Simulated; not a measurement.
# The cluster Si₃Sn−: geometry, orbitals and charge

What does the cluster Si₃Sn− look like as a doublet, and where do its frontier electrons sit?

Computed with an electronic-structure code, Gaussian basis. Level: UKS PBE0-D4/def2-TZVPD.

The runs, in order: a search for the lowest solution at PBE0-D4/def2-SVP; a single point at PBE0-D4/def2-TZVPD.

5 further runs of the same task are left out: 1 that didn't finish, 4 set aside as unsound or not needed. Runs told in other sessions of the task aren't counted.

## 1. The geometry

The doublet was relaxed beforehand with r2SCAN-D4/def2-SVPD. At that level it is the lowest of the isomers that a small search found.

4 atoms, charge -1, spin multiplicity 2.

Atoms are counted from 1 here; the program's logs count them from 0.

Bond lengths: Si1–Si2 2.307 Å, Si1–Si3 2.386 Å, Si1–Sn4 2.610 Å, Si2–Si3 2.307 Å, Si3–Sn4 2.609 Å. Angles: Si2–Si1–Si3 58.9°, Si2–Si1–Sn4 121.6°, Si3–Si1–Sn4 62.8°, Si1–Si2–Si3 62.3°, Si1–Si3–Si2 58.9°, Si1–Si3–Sn4 62.8°, Si2–Si3–Sn4 121.7°, Si1–Sn4–Si3 54.4°.

Sn takes a core potential in the def2 sets. No spin-orbit coupling is included. The ion is computed in the gas phase, without counter-ions or solvent.

Bonds by kind at the end (by distance):

```
 bond  count  shortest (Å)  longest (Å)
Si–Si      3         2.307        2.386
Si–Sn      2         2.609        2.610
```

## 2. Searching for the lowest solution, PBE0-D4/def2-SVP

start.molden holds the orbitals of an earlier run on this state, given as this run's starting guess.

in.yaml reads:

```yaml
crystal:
  periodic: [false, false, false]
  atoms:
    - {symbol: Si, position_ang: [-0.335600, -1.147946, -0.025187]}
    - {symbol: Si, position_ang: [-2.014804, 0.434176, -0.020476]}
    - {symbol: Si, position_ang: [0.166389, 1.184188, 0.023349]}
    - {symbol: Sn, position_ang: [2.184005, -0.470419, 0.022314]}
basis:
  gaussian: {orbitals: def2-SVP, initial_orbitals: start.molden}
total_charge: -1
magnetization: {spin_polarized: true, initial_magnetization: 1}
hamiltonian: {xc: pbe0, dispersion: d4}
output: {orbitals: {seedname: orbitals}}
```

Launch:

```sh
$ dft run in.yaml --threads 4 --pin off --events-out ev --progress --plain --max-ram 4787MiB
```

Output:

```text
Functional definition: PBE0
  name "PBE0"
  cite "Adamo & Barone, J. Chem. Phys. 110, 6158 (1999) doi:10.1063/1.478522"
  cite "Perdew, Burke & Ernzerhof, Phys. Rev. Lett. 77, 3865 (1996) doi:10.1103/PhysRevLett.77.3865"
  parent pbe
  parameter a = 0.25
  parameter kappa = 0.804
  parameter beta = 0.06672455060314922
  exchange = (1 - a)*pbe_x(kappa = kappa, mu = beta*pi^2/3) + a*exact_x
  correlation = pbe_c(beta = beta)
840 factors; integrals over basis functions are off by at most 9.7e-4 eV
mean field evaluation 1: about -29447.8706 eV, gradient 9.9e0 eV
mean field evaluation 2: about -29447.9419 eV, gradient 1.8e-1 eV
mean field evaluation 4: about -29447.9425 eV, gradient 1.2e-3 eV
mean field evaluation 8: about -29447.7607 eV, gradient 4.3e0 eV
mean field evaluation 16: about -29447.9425 eV, gradient 1.7e-2 eV
mean field -29447.94251315 eV, -1082.1919268261 hartree, gradient 1.7e-5 eV, S^2 0.774102; 3 other end points of the search recorded, 0 dependent functions left out
reference -29447.94253661 eV, -1082.1919276879 hartree; 33, 32 occupied and 47, 48 virtual orbitals, 840 factors
Total energy: -29448.18730403 eV, -1082.2009227250 hartree
```

Wall time 3.9 s (4 threads of Arm Neoverse N1, shared host).

Report: HOMO -0.45 eV, LUMO 1.72 eV (over both spins); ⟨S²⟩ 0.774 (pure: 0.75).

## 3. Single point, PBE0-D4/def2-TZVPD

in.yaml, as its differences from that of step 2:

```diff
@@ -8,3 +8,3 @@
 basis:
-  gaussian: {orbitals: def2-SVP, initial_orbitals: start.molden}
+  gaussian: {orbitals: def2-TZVPD, initial_orbitals: start.molden}
 total_charge: -1
@@ -12,2 +12,3 @@
 hamiltonian: {xc: pbe0, dispersion: d4}
+scf: {omitted_lower_state_checks: [starts]}
 output: {orbitals: {seedname: orbitals}}
```

Launched as before.

Output:

```text
Functional definition: PBE0
  name "PBE0"
  cite "Adamo & Barone, J. Chem. Phys. 110, 6158 (1999) doi:10.1063/1.478522"
  cite "Perdew, Burke & Ernzerhof, Phys. Rev. Lett. 77, 3865 (1996) doi:10.1103/PhysRevLett.77.3865"
  parent pbe
  parameter a = 0.25
  parameter kappa = 0.804
  parameter beta = 0.06672455060314922
  exchange = (1 - a)*pbe_x(kappa = kappa, mu = beta*pi^2/3) + a*exact_x
  correlation = pbe_c(beta = beta)
these checks for a lower state are left out or cut short: starts
1376 factors; their error is unknown
mean field evaluation 1: about -29454.4780 eV, gradient 7.6e1 eV
mean field evaluation 2: about -29456.0980 eV, gradient 2.3e0 eV
mean field evaluation 4: about -29456.2663 eV, gradient 1.5e-1 eV
mean field evaluation 8: about -29456.2665 eV, gradient 2.4e-5 eV
mean field -29456.26650880 eV, -1082.4978280237 hartree, gradient 2.4e-5 eV, S^2 0.775026; 0 other end points of the search recorded, 0 dependent functions left out
reference -29456.26653559 eV, -1082.4978290082 hartree; 33, 32 occupied and 152, 153 virtual orbitals, 1376 factors
Total energy: -29456.51130301 eV, -1082.5068240453 hartree
Checks for a lower state left out: starts
```

It took 9.5 s on 4 threads of Arm Neoverse N1, shared host; peak memory 0.72 GiB.

From the report: HOMO -0.61 eV, LUMO 1.50 eV (over both spins); ⟨S²⟩ 0.775 (pure: 0.75).

Mulliken charges, from this run's orbitals:

```
atom  value (e)
 Si1      -0.25
 Si2      -0.36
 Si3      -0.25
 Sn4      -0.13
```

Mulliken spin populations:

```
atom  value (e)
 Si1      -0.13
 Si2       0.45
 Si3      -0.13
 Sn4       0.81
```

Largest Mayer bond orders: Si1–Si3 1.15; Si1–Si2 0.99; Si2–Si3 0.99; Si1–Sn4 0.88; Si3–Sn4 0.88; Si2–Sn4 0.42.

## 4. Summary of results

```
                                          quantity                            value
                                       point group                              C2v
                                    commonest bond  Si–Si, 3 of mean length 2.333 Å
HOMO, LUMO at PBE0-D4/def2-TZVPD (over both spins)                   -0.61, 1.50 eV
                                              ⟨S²⟩                            0.775
```

What this shows: No usable vibrations, so a minimum isn't proven. Whether this spin is the lowest isn't tested here.
